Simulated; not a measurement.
**Question.** CaB6 in space group Pm-3m (No. 221; Ca on 1a, B on 6f) is relaxed with PBE in a plane-wave PAW code. What lattice parameters of the conventional cell result?

**Answer.** a = 4.148 Å.

**Question.** Give the free coordinates with the occupied sites.

**Answer.** In one choice of origin and axes:

```csv
atom,site,symmetry,x,y,z
Ca,1a,m-3m,0.0000,0.0000,0.0000
B,6f,4m.m,0.2018,0.5000,0.5000
```

**Question.** Is it a metal or does it have a gap at this level?

**Answer.** No gap at this level.

Measured, for comparison: gap (eV) 1.00 [temperature not stated; as given in Zhigang Wu, D. J. Singh, R. E. Cohen, Physical Review B (2004), arXiv:cond-mat/0401246] against 0.00; a (Å) 4.151 [temperature not stated; as given in David J. Singh, Physical Review B (2010), arXiv:1009.1807] against 4.148. The calculation is for a static lattice.

The cell was relaxed with PBE under the symmetry of its start.

Potentials: the later of the program's two PAW sets.
